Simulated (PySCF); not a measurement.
# C4H4S: NMR shifts, electronic excitations and K edges in gas and solvents, part 2 of 2

PySCF 2.14.0. Atoms count from 0. Earlier steps stand in the parts before.

## 8. Excited states and response: CAM-B3LYP/def2-SVPD

Job settings and geometry (Å):

```
{"job": {"kind": "uv", "xc": "CAM-B3LYP", "basis": "def2-SVPD", "dynamic": true, "nstates": 6, "ntriplets": 0}, "charge": 0, "multiplicity": 1}
C     -0.681716    -0.530033     0.543375
C      0.685188    -0.707582     0.185015
C      1.159496     0.316457    -0.592241
S     -0.053286     1.494229    -0.892819
C     -1.212097     0.623027     0.026882
H     -1.250176    -1.227928     1.159632
H      1.293993    -1.559564     0.490753
H      2.158690     0.439922    -1.007859
H     -2.224457     1.008669     0.139802
```

Method: TDDFT CAM-B3LYP/def2-SVPD, vertical, gas phase, core orbitals frozen in the response.

Log:

```text
coarse grid: 8448 points
cycle   1  E = -552.6091579689  dE =  9.255e-01  |g| = 2.298e-01  |ddm| = 5.184e+00
cycle   2  E = -552.6168052698  dE = -7.647e-03  |g| = 1.980e-01  |ddm| = 9.977e-01
cycle   3  E = -552.6265040141  dE = -9.699e-03  |g| = 5.288e-02  |ddm| = 4.698e-01
cycle   4  E = -552.6273080674  dE = -8.041e-04  |g| = 1.361e-02  |ddm| = 1.350e-01
cycle   5  E = -552.6273613035  dE = -5.324e-05  |g| = 3.583e-03  |ddm| = 4.203e-02
cycle   6  E = -552.6273649601  dE = -3.657e-06  |g| = 9.696e-04  |ddm| = 9.624e-03
final grid: 78072 points
cycle   7  E = -552.6964429412  dE = -1.606e-05  |g| = 2.879e-03  |ddm| = 6.064e-02
cycle   8  E = -552.6964426724  dE =  2.688e-07  |g| = 3.101e-03  |ddm| = 1.094e-02
cycle   9  E = -552.6964452143  dE = -2.542e-06  |g| = 1.731e-04  |ddm| = 6.539e-03
cycle  10  E = -552.6964452200  dE = -5.734e-09  |g| = 1.343e-04  |ddm| = 6.847e-04
cycle  11  E = -552.6964452251  dE = -5.088e-09  |g| = 2.923e-05  |ddm| = 2.896e-04
cycle  12  E = -552.6964452253  dE = -2.449e-10  |g| = 6.944e-06  |ddm| = 5.748e-05
converged SCF energy = -552.6964452253

Static polarisability (au): isotropic 61.944, principal 42.137 68.629 75.066

Singlet excitations
state   eV       nm        f      main configurations
  1   5.8525    211.8   0.08245   H->L 0.95
  2   5.9324    209.0   0.09554   H-1->L 0.86, H->L+6 0.12
  3   6.3972    193.8   0.00621   H->L+1 0.85, H->L+9 0.10
  4   6.4373    192.6   0.00000   H-1->L+1 0.78, H-1->L+9 0.12
  5   6.8272    181.6   0.00000   H->L+2 0.75, H->L+3 0.21
  6   7.1256    174.0   0.00319   H-1->L+2 0.88
```

Wall time 14 s (1 thread of Arm Neoverse V1, shared host); peak memory 0.6 GiB.

The orbitals next to the gap, with their largest atomic shares:

```tsv
orbital	eV	atoms
HOMO−3	-12.36	S3 22 %, C4 17 %, C2 17 %
HOMO−2	-11.18	S3 60 %, C2 9 %, C4 9 %
HOMO−1	-8.52	S3 43 %, C1 18 %, C0 18 %
HOMO	-8.19	C2 28 %, C4 28 %, C0 15 %
LUMO	0.61	S3 23 %, C2 21 %, C4 21 %
LUMO+1	1.33	S3 78 %, H8 5 %, H7 5 %
LUMO+2	1.51	S3 58 %, C0 7 %, C1 7 %
```

With each of the 6 states as a Gaussian band of 0.4 eV half-width at 1/e, the curve within the window shown has maxima at 210 nm (ε 7,200) L/(mol cm). Beyond the last state computed it falls off for lack of states. The curve at chosen wavelengths:

| nm | ε (L/mol/cm) |
| --- | --- |
| 167 | 74 |
| 170 | 110 |
| 173 | 134 |
| 175 | 142 |
| 178 | 150 |
| 181 | 176 |
| 184 | 262 |
| 186 | 380 |
| 189 | 702 |
| 192 | 1275 |
| 195 | 2163 |
| 197 | 2925 |
| 200 | 4237 |
| 203 | 5552 |
| 206 | 6596 |
| 208 | 7023 |
| 211 | 7167 |
| 214 | 6730 |
| 217 | 5851 |
| 219 | 5122 |
| 222 | 3968 |
| 225 | 2890 |
| 228 | 1988 |
| 230 | 1505 |
| 233 | 952 |
| 236 | 575 |

Leading natural transition orbitals of singlet state 2: the hole lies on S3 49 %; C0, C1 about 20 % each; the particle on C2, C4 about 22 % each; S3 21 %; C0, C1 about 9 % each.

Leading natural transition orbitals of singlet state 1: the hole lies on C2, C4 about 31 % each; C0, C1 about 12 % each; the particle on S3 23 %; C2, C4 about 20 % each; C0, C1 about 10 % each.

Further results of this job:

```tsv
property	computed	measured
dipole moment (D)	0.53	0.55
polarisability (Å³)	9.18	9.01
HOMO–LUMO gap (eV)	8.80	–
−ε(HOMO) (eV)	8.19	–
C6 with itself (au)	1448	–
```

Measured: gas; NIST CCCBDB Release 22 (SRD 101), experimental dipoles; gas; NIST CCCBDB Release 22 (SRD 101), experimental polarizabilities.

Measured excitation energies, for comparison:

```tsv
state	eV	kind
3B_2(pi->pi*)	3.74	band maximum or as reported
3A_1(pi->pi*)	4.62	band maximum or as reported
1A_1(pi->pi*, first)	5.16	0-0 transition
1B_2(pi->pi*)	5.99	0-0 transition
```

Sources: gas; Loos, Lipparini, Boggio-Pasqua, Scemama, Jacquemin (2019), arXiv:1912.04173, literature columns.

The fields below are evaluated on a grid from the run's orbitals.

Frontier orbitals at CAM-B3LYP/def2-SVPD, with the share of their density that lies nearest to each atom:

```tsv
orbital	energy (eV)	lies on
HOMO	-8.19	C2, C4 about 31 % each; C0, C1 about 12 % each
LUMO	0.61	S3 22 %; C2, C4 about 21 % each; C0, C1 about 9 % each
```

ELF in a plane through or near 9 of the atoms.

Ten even steps from ' ' (0.00) to '@' (1.00):
```
                                                        
                                                        
                                                        
                  ....            ....                  
              --@@@@@@%%..    ..%%@@@@@@--              
            ..##@@@@@@@@==    ==@@@@@@@@##..            
            ..**@@@@@@@@**----**@@@@@@@@**..            
              ..##@@@@##==####==%%@@@@##..              
                ..==++==--####==--++==..                
                ..==%%**--****--**%%==::                
        ==%%@@@@%%==::==++....++--::==%%@@@@%%==        
        ##@@@@@@@@**++--**====**--**##@@@@@@@@##        
        ##@@@@@@@@%%++%%%%----##%%++%%@@@@@@@@##        
        --%%@@@@**--==**::****::**==--**@@@@%%--        
          ..--::    ::++::--==::++::    ::--..          
                    ::**%%##%%%%**::                    
                    ::++%%%%%%%%++::                    
                      ::++****++::                      
                        ........                        
                                                        
```
The map spans 9.8 Å across and 8.7 Å up, centred on the molecule. Atoms in the plane (x, y in Å): C0 (-0.7, 0.7), C1 (0.7, 0.7), C2 (1.2, -0.6), S3 (0.0, -1.8), C4 (-1.2, -0.6), H5 (-1.3, 1.6), H6 (1.3, 1.6), H7 (2.3, -0.9), H8 (-2.3, -0.9).

On the surface of density 0.002 e/bohr³ the electrostatic potential runs from -0.64 V near C1 to 1.07 V near H7.

## 9. TDDFT and polarisability: CAM-B3LYP/def2-SVPD in chloroform

The job, as its differences from that of step 8:

```diff
@@ -1,2 +1,2 @@
-{"job": {"kind": "uv", "xc": "CAM-B3LYP", "basis": "def2-SVPD", "dynamic": true, "nstates": 6, "ntriplets": 0}, "charge": 0, "multiplicity": 1}
+{"job": {"kind": "uv", "xc": "CAM-B3LYP", "basis": "def2-SVPD", "solvent": "chloroform", "nstates": 6, "ntriplets": 0}, "charge": 0, "multiplicity": 1}
 C     -0.681716    -0.530033     0.543375
```

Method: TDDFT CAM-B3LYP/def2-SVPD, vertical, IEF-PCM chloroform (non-equilibrium linear response), core orbitals frozen in the response.

Log:

```text
coarse grid: 8448 points
cycle   1  E = -552.6132116864  dE =  9.216e-01  |g| = 2.228e-01  |ddm| = 5.192e+00
cycle   2  E = -552.6218930528  dE = -8.681e-03  |g| = 1.787e-01  |ddm| = 8.511e-01
cycle   3  E = -552.6298699250  dE = -7.977e-03  |g| = 4.510e-02  |ddm| = 3.850e-01
cycle   4  E = -552.6304576328  dE = -5.877e-04  |g| = 1.026e-02  |ddm| = 1.099e-01
cycle   5  E = -552.6304853083  dE = -2.768e-05  |g| = 3.436e-03  |ddm| = 3.228e-02
cycle   6  E = -552.6304887254  dE = -3.417e-06  |g| = 7.713e-04  |ddm| = 7.703e-03
final grid: 78072 points
cycle   7  E = -552.6995421426  dE = -1.638e-05  |g| = 2.581e-03  |ddm| = 6.027e-02
cycle   8  E = -552.6995421826  dE = -4.002e-08  |g| = 2.630e-03  |ddm| = 1.001e-02
cycle   9  E = -552.6995440118  dE = -1.829e-06  |g| = 1.144e-04  |ddm| = 5.204e-03
cycle  10  E = -552.6995440160  dE = -4.198e-09  |g| = 7.164e-05  |ddm| = 4.518e-04
cycle  11  E = -552.6995440174  dE = -1.446e-09  |g| = 2.214e-05  |ddm| = 1.792e-04
cycle  12  E = -552.6995440175  dE = -1.419e-10  |g| = 6.064e-06  |ddm| = 4.487e-05
converged SCF energy = -552.6995440175

Static polarisability (au): isotropic 79.202, principal 52.890 87.157 97.557

Singlet excitations
state   eV       nm        f      main configurations
  1   5.7728    214.8   0.11526   H->L 0.96
  2   5.8882    210.6   0.14794   H-1->L 0.89, H->L+5 0.10
  3   6.4452    192.4   0.00777   H->L+1 0.85, H->L+9 0.10
  4   6.5024    190.7   0.00000   H-1->L+1 0.79, H-1->L+9 0.12
  5   6.7865    182.7   0.00000   H->L+2 0.68, H->L+3 0.28
  6   7.1040    174.5   0.00678   H-1->L+2 0.85, H-1->L+3 0.10
```

Run time: 9.3 s. Hardware: 1 thread of Arm Neoverse V1, shared host; peak memory 0.65 GiB.

Key values: HOMO -8.17 eV, LUMO 0.62 eV; lowest singlet 5.77 eV.

## 10. Excited states and response: CAM-B3LYP/def2-SVPD in cyclohexane

The job, as its differences from that of step 9:

```diff
@@ -1,2 +1,2 @@
-{"job": {"kind": "uv", "xc": "CAM-B3LYP", "basis": "def2-SVPD", "solvent": "chloroform", "nstates": 6, "ntriplets": 0}, "charge": 0, "multiplicity": 1}
+{"job": {"kind": "uv", "xc": "CAM-B3LYP", "basis": "def2-SVPD", "solvent": "cyclohexane", "nstates": 6, "ntriplets": 0}, "charge": 0, "multiplicity": 1}
 C     -0.681716    -0.530033     0.543375
```

With the program's defaults for keys left out, this is: TDDFT CAM-B3LYP/def2-SVPD, vertical, IEF-PCM cyclohexane (non-equilibrium linear response), core orbitals frozen in the response.

Log:

```text
coarse grid: 8448 points
cycle   1  E = -552.6113845723  dE =  9.234e-01  |g| = 2.257e-01  |ddm| = 5.188e+00
cycle   2  E = -552.6196209020  dE = -8.236e-03  |g| = 1.868e-01  |ddm| = 9.094e-01
cycle   3  E = -552.6283262410  dE = -8.705e-03  |g| = 4.790e-02  |ddm| = 4.199e-01
cycle   4  E = -552.6289875384  dE = -6.613e-04  |g| = 1.138e-02  |ddm| = 1.178e-01
cycle   5  E = -552.6290226580  dE = -3.512e-05  |g| = 3.499e-03  |ddm| = 3.549e-02
cycle   6  E = -552.6290261644  dE = -3.506e-06  |g| = 8.594e-04  |ddm| = 8.447e-03
final grid: 78072 points
cycle   7  E = -552.6980910755  dE = -1.625e-05  |g| = 2.709e-03  |ddm| = 6.042e-02
cycle   8  E = -552.6980909936  dE =  8.186e-08  |g| = 2.830e-03  |ddm| = 1.035e-02
cycle   9  E = -552.6980931129  dE = -2.119e-06  |g| = 1.318e-04  |ddm| = 5.748e-03
cycle  10  E = -552.6980931172  dE = -4.311e-09  |g| = 9.526e-05  |ddm| = 5.204e-04
cycle  11  E = -552.6980931197  dE = -2.538e-09  |g| = 2.513e-05  |ddm| = 2.186e-04
cycle  12  E = -552.6980931199  dE = -1.787e-10  |g| = 6.192e-06  |ddm| = 4.857e-05
converged SCF energy = -552.6980931199

Static polarisability (au): isotropic 70.776, principal 47.254 78.306 86.769

Singlet excitations
state   eV       nm        f      main configurations
  1   5.7757    214.7   0.11481   H->L 0.96
  2   5.8796    210.9   0.14547   H-1->L 0.88, H->L+5 0.10
  3   6.4179    193.2   0.00772   H->L+1 0.85, H->L+9 0.10
  4   6.4627    191.8   0.00000   H-1->L+1 0.79, H-1->L+9 0.12
  5   6.8027    182.3   0.00000   H->L+2 0.70, H->L+3 0.26
  6   7.1055    174.5   0.00580   H-1->L+2 0.86, H-1->L+3 0.08
```

Wall time 9.3 s (1 thread of Arm Neoverse V1, shared host); peak memory 0.65 GiB.

Key values: HOMO -8.17 eV, LUMO 0.63 eV; lowest singlet 5.78 eV.

## 11. Core excitations: BHandHLYP/def2-SVPD+aug-pcX-1+pcseg-1

The job, as its differences from that of step 10:

```diff
@@ -1,2 +1,2 @@
-{"job": {"kind": "uv", "xc": "CAM-B3LYP", "basis": "def2-SVPD", "solvent": "cyclohexane", "nstates": 6, "ntriplets": 0}, "charge": 0, "multiplicity": 1}
+{"job": {"kind": "xas", "xc": "BHandHLYP", "basis": {"default": "aug-pcX-1", "H": "pcseg-1", "S": "def2-SVPD"}}, "charge": 0, "multiplicity": 1}
 C     -0.681716    -0.530033     0.543375
```

With the program's defaults for keys left out, this is: core-valence-separated TDA BHandHLYP/aug-pcX-1 H:pcseg-1 S:def2-SVPD, K edges, non-relativistic, gas phase.

Log:

```text
coarse grid: 8448 points
cycle   1  E = -552.6871084043  dE =  9.884e-01  |g| = 2.520e-01  |ddm| = 4.055e+00
cycle   2  E = -552.6993295642  dE = -1.222e-02  |g| = 1.853e-01  |ddm| = 6.859e-01
cycle   3  E = -552.7070526742  dE = -7.723e-03  |g| = 7.150e-02  |ddm| = 2.868e-01
cycle   4  E = -552.7084946177  dE = -1.442e-03  |g| = 1.443e-02  |ddm| = 1.071e-01
cycle   5  E = -552.7085534489  dE = -5.883e-05  |g| = 3.419e-03  |ddm| = 2.830e-02
cycle   6  E = -552.7085568734  dE = -3.425e-06  |g| = 1.028e-03  |ddm| = 6.541e-03
final grid: 78072 points
cycle   7  E = -552.7601261492  dE = -4.602e-05  |g| = 2.877e-03  |ddm| = 4.207e-02
cycle   8  E = -552.7601260378  dE =  1.114e-07  |g| = 2.756e-03  |ddm| = 6.569e-03
cycle   9  E = -552.7601279859  dE = -1.948e-06  |g| = 2.422e-04  |ddm| = 3.446e-03
cycle  10  E = -552.7601279987  dE = -1.279e-08  |g| = 1.466e-04  |ddm| = 6.261e-04
cycle  11  E = -552.7601280050  dE = -6.278e-09  |g| = 2.690e-05  |ddm| = 2.168e-04
cycle  12  E = -552.7601280052  dE = -2.449e-10  |g| = 9.325e-06  |ddm| = 4.281e-05
converged SCF energy = -552.7601280052

C K edge
   eV          f      from atoms
  283.382   0.00000   C1 C0
  283.405   0.08047   C0 C1
  283.456   0.00111   C4 C2
  283.458   0.14824   C2 C4
  285.962   0.00034   C0 C1
  285.964   0.01891   C1 C0
  285.974   0.01007   C0 C1
  285.990   0.01867   C1 C0
  286.019   0.01926   C2 C4
  286.025   0.05311   C4 C2
  286.572   0.04780   C4 C2
  286.575   0.00029   C2 C4
  286.924   0.00198   C0 C1
  286.931   0.00586   C1 C0
  287.356   0.00137   C0 C1
  287.359   0.00119   C1 C0
  287.406   0.00055   C0 C1
  287.414   0.00439   C1 C0
  287.670   0.00227   C4 C2
  287.671   0.00472   C2 C4
```

Wall time 7 s (1 thread of Arm Neoverse V1, shared host); peak memory 0.75 GiB.

## 12. Comparing the runs: NMR shifts

Shifts (ppm), means over like atoms, with basis size and wall time (the measured row can stand on another reference than the computed rows):

```tsv
run	C2	C0	H7	H5	S3	functions	time
PBE0/pcSseg-1 in chloroform	134.3	132.9	7.39	7.35	217	112	6.6 s
PBE0/pcSseg-1 in cyclohexane	133.6	132.2	7.29	7.27	219	112	5.4 s
PBE0/pcSseg-1 in dimethylsulfoxide	134.9	133.5	7.47	7.42	216	112	5.4 s
WP04/pcSseg-1 in chloroform	136.6	133.0	7.14	7.01	228	112	5.7 s
wB97X-D/pcSseg-1 in chloroform	136.8	134.1	7.43	7.33	218	112	7.2 s
measured	–	–	–	–	220	–	–
```

Measured: solution, CS2 (90 %); H. L. Retcofsky, R. A. Friedel, J. Am. Chem. Soc. 94 (1972) 6579.

## 13. Side by side: electronic excitations

Excitations and ground-state properties, with basis size and wall time:

```tsv
run	lowest singlet (eV)	brightest (eV)	f	gap (eV)	α (Å³)	μ (D)	functions	time
CAM-B3LYP/def2-SVPD	5.85	5.93	0.096	8.80	9.18	0.53	139	14 s
CAM-B3LYP/def2-SVPD in chloroform	5.77	5.89	0.148	8.80	11.74	0.67	139	9.3 s
CAM-B3LYP/def2-SVPD in cyclohexane	5.78	5.88	0.145	8.80	10.49	0.61	139	9.3 s
```

The continuum's effect on the ground state:

```tsv
solvent	ε	polarisation energy (Eh)	μ (D)
cyclohexane	2.02	-0.0017	0.61
chloroform	4.71	-0.0034	0.67
```

## 14. Results

What follows sums up all 2 parts.

| quantity | value |
| --- | --- |
| point group | C2v |
| rotational constants (main isotopes) | 8.04, 5.41, 3.23 GHz |
| 13C shifts against TMS (PBE0/pcSseg-1, chloroform, means over atoms taken as alike) | 134.3, 132.9 ppm |
| 1H shifts against TMS (PBE0/pcSseg-1, chloroform, means over atoms taken as alike) | 7.39, 7.35 ppm |
| 33S shifts against CS2 (PBE0/pcSseg-1, chloroform) | 217 ppm |
| measured, and computed on the same scale | S3 δ 220, 217 ppm |
| lowest singlet (CAM-B3LYP/def2-SVPD) | 5.85 eV (212 nm), f = 0.082 |
| brightest single state of those computed | state 2, 5.93 eV, f = 0.096 |
| surface potential, least and greatest | -0.64 V and 1.07 V |
| C K edge | first line 283.38 eV, strongest 283.46 eV (f = 0.148) |
| range of the shift of S3 (PBE0/pcSseg-1 runs) | 216 to 219 ppm |
| range of the lowest singlet | 5.77 to 5.85 eV |

**Reading.** At PBE0/pcSseg-1: Shielding is most anisotropic at S3 (span 273 ppm, paramagnetic term -777 ppm). The one measured 33S shift is missed by -3 ppm (computed less measured, unscaled). The first singlet state (HOMO→LUMO 0.95) lies at 5.85 eV and is bright; of the 6 states computed, the strongest absorption comes from state 2 at 5.93 eV. The dipole moment, 0.53 D, compares with 0.55 D measured (one conformer here). At the C edge the strongest single line lifts a 1s electron of C2 and C4 into LUMO (weight 0.78), 0.1 eV above the first line. Absolute edge energies from this method are off by several eV; spacings are better. The lowest singlet runs from 5.77 eV (CAM-B3LYP/def2-SVPD in chloroform) to 5.85 eV (CAM-B3LYP/def2-SVPD), while the orbital gap is 8.80 eV. 
